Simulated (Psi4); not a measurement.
**HF/3-21G run of C2H3ClO (acetyl chloride)**

Aim: the vertical ionisation energy of C2H3ClO (acetyl chloride) at HF/3-21G, from 2 runs. 

The results are computed with Psi4 1.11.

**Measured values to compare with.**

NIST CCCBDB quotes, for the gas: dipole moment 2.72 D.

The results are compared with them further down.

## (1) The structure to begin with

C2H3ClO has 7 atoms, charge 0, and is taken as a singlet. As SMILES, `CC(=O)Cl`. Geometry: relaxed at PBE0-D4/def2-TZVP.

Bond lengths: C1–C2 1.491 Å, C2–O3 1.179 Å, C2–Cl4 1.794 Å, C1–H5 1.089 Å, C1–H6 1.091 Å, C1–H7 1.091 Å. Angles: C1–C2–O3 127.8°, C1–C2–Cl4 111.8°, O3–C2–Cl4 120.4°, C2–C1–H5 109.4°, C2–C1–H6 109.4°, C2–C1–H7 109.4°, H5–C1–H6 110.6°, H5–C1–H7 110.6°, H6–C1–H7 107.3°.

## (2) The energy at HF/3-21G

File job.py:

```python
import psi4

psi4.set_memory('1600 MB')
psi4.set_num_threads(1)
psi4.set_output_file('psi4.out', False)

geom = psi4.geometry("""
0 1
C      0.144710     0.666770     0.108700
C      0.017280    -0.815930     0.021550
O      0.681540    -1.630880     0.555040
Cl    -1.337090    -1.306820    -1.047030
H      0.973300     0.921250     0.767410
H     -0.788440     1.089970     0.484050
H      0.308710     1.075650    -0.889730
units angstrom
symmetry c1
no_reorient
no_com
""")

options = {'puream': True, 'e_convergence': 1e-09, 'd_convergence': 1e-08, 'scf_type': 'pk'}
psi4.set_options(options)

e_tot = psi4.energy("hf/3-21G")
print(f'hf/3-21G energy: {e_tot:.10f} Eh')
for k, v in sorted(psi4.core.scalar_variables().items()):
    print(f'{k:45s} {v:18.10f}')
```

Started as:

```
$ python job.py
```

psi4.out:

```text
[...]
  Running in c1 symmetry.
[...]
  Nuclear repulsion =  149.658224700313241
[...]
  Multiplicity = 1
[...]
  Nalpha       = 20
  Nbeta        = 20
[...]
    Number of basis functions: 46
[...]
   @RHF iter   1:  -608.66308969613715   -4.87922e-01   1.03365e-02 ADIIS/DIIS
[...]
   @RHF iter  12:  -608.78056955067575   -4.88853e-12   6.94352e-09 DIIS
[...]
    Orbital Energies [Eh]
    ---------------------
    Doubly Occupied:
       1A   -104.108201     2A    -20.517698     3A    -11.371530
       4A    -11.216227     5A    -10.505790     6A     -7.969484
       7A     -7.965023     8A     -7.964942     9A     -1.484777
      10A     -1.148137    11A     -1.042723    12A     -0.775273
      13A     -0.692017    14A     -0.675763    15A     -0.657166
      16A     -0.589621    17A     -0.555179    18A     -0.468122
      19A     -0.464530    20A     -0.446011
[...]
  @RHF Final Energy:  -608.78056955067575
   => Energetics <=
    Nuclear Repulsion Energy =            149.6582247003132409
    One-Electron Energy =               -1135.6411584779530131
    Two-Electron Energy =                 377.2023642269639936
    Total Energy =                       -608.7805695506758639
[...]
 Multipole Moments:
 ------------------------------------------------------------------------------------
     Multipole            Electronic (a.u.)      Nuclear  (a.u.)        Total (a.u.)
 ------------------------------------------------------------------------------------
 L = 1.  Multiply by 2.5417464519 to convert [e a0] to [Debye]
 Dipole X            :         30.0261071          -29.8816723            0.1444348
 Dipole Y            :         63.7841071          -62.4952650            1.2888421
 Dipole Z            :         23.1869915          -23.0848188            0.1021728
 Magnitude           :                                                    1.3009284
[...]
```

On the terminal:

```text
hf/3-21G energy: -608.7805695507 Eh
CURRENT ENERGY                                   -608.7805695507
CURRENT REFERENCE ENERGY                         -608.7805695507
DD SOLVATION ENERGY                                 0.0000000000
HF KINETIC ENERGY                                 608.2701538018
HF POTENTIAL ENERGY                             -1217.0507233525
HF TOTAL ENERGY                                  -608.7805695507
HF VIRIAL RATIO                                     2.0008391267
NUCLEAR REPULSION ENERGY                          149.6582247003
ONE-ELECTRON ENERGY                             -1135.6411584780
PCM POLARIZATION ENERGY                             0.0000000000
PE ENERGY                                           0.0000000000
SCF ITERATION ENERGY                             -608.7805695507
SCF ITERATIONS                                     12.0000000000
SCF TOTAL ENERGY                                 -608.7805695507
TWO-ELECTRON ENERGY                               377.2023642270
```

It took 1.3 s on 1 thread of Intel Xeon 6975P-C (Granite Rapids), shared host; peak memory 0.18 GiB.

## (3) The doublet cation: energy and forces at UHF/3-21G

File input.inp:

```
memory 1.6 GB

molecule system {
  1 2
  C      0.27346227     1.26001269     0.20541323
  C      0.03265447    -1.54188424     0.04072360
  O      1.28792394    -3.08191654     1.04887359
  Cl    -2.52673390    -2.46953189    -1.97859994
  H      1.83927044     1.74091019     1.45019473
  H     -1.48993567     2.05974478     0.91472193
  H      0.58337735     2.03268391    -1.68134602
  units bohr
  symmetry c1
  no_reorient
  no_com
}

set {
  reference uhf
  puream true
  e_convergence 1e-09
  d_convergence 1e-08
  scf_type pk
  maxiter 100
}

result, w = gradient('hf/3-21G', return_wfn=True)
oeprop(w, 'MULLIKEN_CHARGES', 'DIPOLE', 'LOWDIN_CHARGES', title='HF')
```

Started as:

```
$ psi4 input.inp input.out -n 1
```

input.out:

```text
[...]
  Running in c1 symmetry.
[...]
  Nuclear repulsion =  149.658224912953017
[...]
  Multiplicity = 2
[...]
  Nalpha       = 20
  Nbeta        = 19
[...]
    Number of basis functions: 46
[...]
   @UHF iter   1:  -608.26362386707251   -8.84558e-02   9.71740e-03 DIIS/ADIIS
[...]
   @UHF iter  19:  -608.41963477265438   -2.38742e-12   6.66341e-09 DIIS
[...]
   @S^2 Observed:                8.059346823E-01
[...]
  @UHF Final Energy:  -608.41963477265438
   => Energetics <=
    Nuclear Repulsion Energy =            149.6582249129530169
    One-Electron Energy =               -1124.0559878773810851
    Two-Electron Energy =                 365.9781281917735782
    Total Energy =                       -608.4196347726544900
  UHF NO Occupations:
  HONO-2 :   18  A 1.9903159
  HONO-1 :   19  A 1.9838040
[...]
  -Total Gradient:
     Atom            X                  Y                   Z
    ------   -----------------  -----------------  -----------------
       1       -0.016054675335    -0.012505964082    -0.012629322793
       2        0.052487772936    -0.065845450249     0.042180047169
       3       -0.044127518737     0.058344236849    -0.035485383788
       4        0.005963844223     0.014398835253     0.004599088413
       5        0.005038591132    -0.003708584009     0.004061381047
       6       -0.002568474470     0.004686518735    -0.000229546429
       7       -0.000739539764     0.004630407534    -0.002496263619
[...]
 Multipole Moments:
 ------------------------------------------------------------------------------------
     Multipole            Electronic (a.u.)      Nuclear  (a.u.)        Total (a.u.)
 ------------------------------------------------------------------------------------
 L = 1.  Multiply by 2.5417464519 to convert [e a0] to [Debye]
 Dipole X            :         29.6466521          -29.8816722           -0.2350201
 Dipole Y            :         61.9398134          -62.4952649           -0.5554514
 Dipole Z            :         22.9033369          -23.0848186           -0.1814817
 Magnitude           :                                                    0.6298384
[...]
  Mulliken Charges: (a.u.)
   Center  Symbol    Alpha    Beta     Spin     Total
       1     C     3.41129  3.26966  0.14163 -0.68095
       2     C     2.64527  3.07287 -0.42760  0.28186
       3     O     4.57041  3.52663  1.04378 -0.09704
       4    CL     8.42314  8.15240  0.27074  0.42446
       5     H     0.32209  0.33413 -0.01205  0.34378
       6     H     0.31396  0.32217 -0.00822  0.36387
       7     H     0.31385  0.32214 -0.00829  0.36401
   Total alpha = 20.00000, Total beta = 19.00000, Total charge =  1.00000
  Lowdin Charges: (a.u.)
[...]
```

It took 1.4 s on 1 thread of Intel Xeon 6975P-C (Granite Rapids), shared host; peak memory 0.18 GiB.

## (4) Outcome

Level: HF/3-21G.

```
                                          quantity          value
                     singlet C2H3ClO: total energy  -608.78057 Eh
                    singlet C2H3ClO: dipole moment         3.31 D
                      singlet C2H3ClO: HOMO energy      -12.14 eV
                      singlet C2H3ClO: LUMO energy        3.60 eV
                    singlet C2H3ClO: HOMO–LUMO gap       15.74 eV
                      doublet cation: total energy  -608.41963 Eh
doublet cation: HOMO energy (highest over α and β)      -19.64 eV
 doublet cation: LUMO energy (lowest over α and β)       -7.58 eV
                              doublet cation: ⟨S²⟩          0.806
          doublet cation: largest force on an atom     4.843 eV/Å
vertical ionisation energy (to the doublet cation)       9.822 eV
```

The vertical ionisation energy comes to 9.82 eV (226 kcal/mol). The negative HOMO energy of the first species, 12.14 eV, lies 2.32 eV above that difference. At HF/3-21G: Experiment gives 2.72 D for the dipole moment (NIST CCCBDB), so the computed value is 0.59 D (22 %) too high. Mulliken charges (doublet cation) run from -0.68 on C1 to +0.42 on Cl4.
